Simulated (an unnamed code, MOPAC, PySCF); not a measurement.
Diatomic F₂, closed-shell singlet (the spin of the measured ground state).

Constants: fifth-degree fit in 1/R to seven points, most abundant isotopes. In def2 and cc sets the state is the lowest found near the PBE0 minimum, followed along R. The singlet is held restricted. HF and MP2 rows in def2 and cc sets belong to the determinant that coupled cluster picked by its CCSD energy.

Programs: the unnamed code with Gaussian orbitals; MOPAC for PM7 (differences of heats of formation); PySCF for 3-21G rows, 6-31G* rows, STO-3G rows.

```
level                                  r_e (Å)  ω_e (cm⁻¹)  ω_e x_e (cm⁻¹)  B_e (cm⁻¹)  D_e (eV)
-------------------------------------  -------  ----------  --------------  ----------  --------
PM7                                      1.415        1354              13       0.886         -
HF/STO-3G                                1.315        1678             7.3        1.03         -
HF/3-21G                                 1.402        1296             5.6       0.902         -
HF/6-31G*                                1.345        1245             5.9       0.981         -
HF/def2-TZVPP                            1.328        1268             6.5        1.01         -
HF/aug-cc-pVQZ                           1.327        1266             6.5        1.01         -
SVWN5/def2-TZVPP                         1.384        1065             6.9       0.927      3.38
BP86/6-31G*                              1.420        1015             7.0       0.880         -
r2SCAN/def2-TZVPP                        1.399        1047             6.9       0.907      1.69
B97M-V/def2-TZVPP                        1.393        1053             7.2       0.914      1.69
B3LYP/6-31G*                             1.403        1065             6.7       0.902         -
B3LYP/def2-TZVPP                         1.396        1049             6.7       0.910      1.61
PBE0/def2-TZVPP                          1.376        1100             6.9       0.938      1.53
BHLYP/def2-TZVPP                         1.360        1155             6.6       0.959      0.70
wB97X-V/def2-TZVPP                       1.379        1109             6.5       0.933      1.65
B2PLYP/def2-TZVPP                        1.400        1016             7.9       0.905      1.54
MP2/6-31G*                               1.421        1008             8.5       0.879         -
MP2/aug-cc-pVQZ                          1.397        1004             8.4       0.909         -
MP2/def2-QZVPP                           1.397        1004             8.5       0.909         -
MP2/aug-cc-pV5Z                          1.396        1007             8.5       0.911         -
SCS-MP2/aug-cc-pVQZ                      1.408         961             9.2       0.895         -
SCS-MP2/aug-cc-pV5Z                      1.406         965             9.2       0.897         -
CCSD/aug-cc-pVTZ                         1.396        1011             9.2       0.911      1.28
CCSD/def2-TZVPP                          1.395        1009             9.1       0.912      1.22
CCSD/aug-cc-pV5Z                         1.388        1023             8.7       0.921      1.33
CCSD(T)/aug-cc-pVTZ                      1.418         916              12       0.883      1.58
CCSD(T)/def2-TZVPP                       1.417         916              12       0.884      1.51
CCSD(T)/aug-cc-pV5Z                      1.411         927              11       0.891      1.65
CCSD(T)/CBS(def2-TZVPP, def2-QZVPP)      1.410         925              11       0.892      1.64
CCSD(T)/CBS(aug-cc-pVQZ, aug-cc-pV5Z)    1.410         931              12       0.893      1.67
```

D_e counts from each atom's lowest state at the same level, without counterpoise or zero-point energy.

Cores are frozen in the correlated methods. CBS(a, b) extrapolates the correlation energy as X⁻³ and adds the Hartree–Fock energy of set b. Rows in 3-21G, 6-31G*, STO-3G carry no dispersion term and start afresh at each structure (6-31G* with six Cartesian d functions). MP2/6-31G* freezes PySCF's default core. The state reached by PM7 isn't checked; PM7 holds dispersion and hydrogen-bond terms.

Doubts at one or more of the structures used: a restricted determinant that unrestricted orbitals would lower (HF/def2-TZVPP, HF/aug-cc-pVQZ, MP2/aug-cc-pVQZ, MP2/def2-QZVPP, MP2/aug-cc-pV5Z, SCS-MP2/aug-cc-pVQZ, SCS-MP2/aug-cc-pV5Z, CCSD/aug-cc-pVTZ, CCSD/def2-TZVPP, CCSD/aug-cc-pV5Z, CCSD(T)/aug-cc-pVTZ, CCSD(T)/def2-TZVPP, CCSD(T)/aug-cc-pV5Z, CCSD(T)/CBS(def2-TZVPP, def2-QZVPP), CCSD(T)/CBS(aug-cc-pVQZ, aug-cc-pV5Z)).

Measured for the ground state: r_e 1.4119 Å [Huber and Herzberg (1979), NIST Chemistry WebBook]. ω_e 916.93 cm-1, ω_e x_e 11.322 cm-1, B_e 0.88929 cm-1, α_e 0.012595 cm-1 [Irikura, J. Phys. Chem. Ref. Data 36, 389 (2007)]. D_0 1.602 eV [from 0 K enthalpies of formation in NIST CCCBDB].
